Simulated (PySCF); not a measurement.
Rock-salt LiH: MP2 at its full settings (correlation energy extrapolated in k mesh and basis, GTH-HF pseudopotentials) and at cheaper ones (GTH-PADE pseudopotentials with the GTH bases, all electrons with STO-3G), in a cell of 2 atoms.

```
level and setting                    lattice constant a (Å)  bulk modulus (GPa)
-----------------------------------  ----------------------  ------------------
MP2 (PySCF)                                           4.014                37.7
MP2/GTH-DZVP (2×2×2 k mesh) (PySCF)                   4.122                34.2
MP2/GTH-SZV (2×2×2 k mesh) (PySCF)                    4.004                48.5
MP2/STO-3G (2×2×2 k mesh) (PySCF)                         ?                   ?
```

### Question
What belongs in the gaps?

### Answer

- MP2/STO-3G (2×2×2 k mesh) (PySCF), lattice constant a (Å): 4.024
- MP2/STO-3G (2×2×2 k mesh) (PySCF), bulk modulus (GPa): 42.2

Largest shifts from the full settings: lattice constant a +2.69 % (MP2/GTH-DZVP (2×2×2 k mesh)), against a difference of +0.88 % of the full result from the reference 3.979 Å (measured, static lattice: zero-point anharmonic expansion removed; as tabulated in Mejia-Rodriguez and Trickey (2018), arXiv:1807.09216); bulk modulus +29 % (MP2/GTH-SZV (2×2×2 k mesh)), against a difference of -6.0 % of the full result from the reference 40.1 GPa (measured, 0 K value with the zero-point phonon effect removed; as tabulated in Mejia-Rodriguez and Trickey (2018), arXiv:1807.09216).

Run with cheap settings on purpose, which may leave them unconverged: MP2/GTH-DZVP (2×2×2 k mesh), MP2/GTH-SZV (2×2×2 k mesh), MP2/STO-3G (2×2×2 k mesh).
